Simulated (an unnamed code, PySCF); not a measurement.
For zinc-blende InAs, r²SCAN+SOC (plane waves, PAW; the unnamed code) gives:

| Item | Result |
|---|---|
| lattice constant a | 6.108 Å |
| bulk modulus | 57.3 GPa |

### Question
What does MP2 in PySCF (GTH pseudopotentials, Gaussian basis, no spin–orbit coupling, In 4d left out of the correlation) give for the same quantities?

### Answer

- lattice constant a: 6.154 Å (goes up by 0.8 %)
- bulk modulus: 59.8 GPa (increases by 4.4 %)

The MP2 values are uncertain by at least about 0.02 Å and 1.8 GPa from k-mesh and basis extrapolation, so the rise in bulk modulus is barely resolved. Leaving out the In 4d correlation comes on top of this.

For comparison: lattice constant a 6.047 Å (measured, static lattice: zero-point anharmonic expansion removed; as tabulated in Mejia-Rodriguez and Trickey (2018), arXiv:1807.09216); bulk modulus 58.6 GPa (measured, 0 K value with the zero-point phonon effect removed; as tabulated in Mejia-Rodriguez and Trickey (2018), arXiv:1807.09216).

Changes are worked out from the printed values.

Unless a cell is named, each level is at its own relaxed cell (r²SCAN+SOC 28.48, MP2 29.14 Å³/atom).

Caveats: the gap of the solid is closed in this run (r²SCAN+SOC). The unnamed code's density-functional and Hartree–Fock values are scalar-relativistic unless marked +SOC, with PAW data made under PBE.
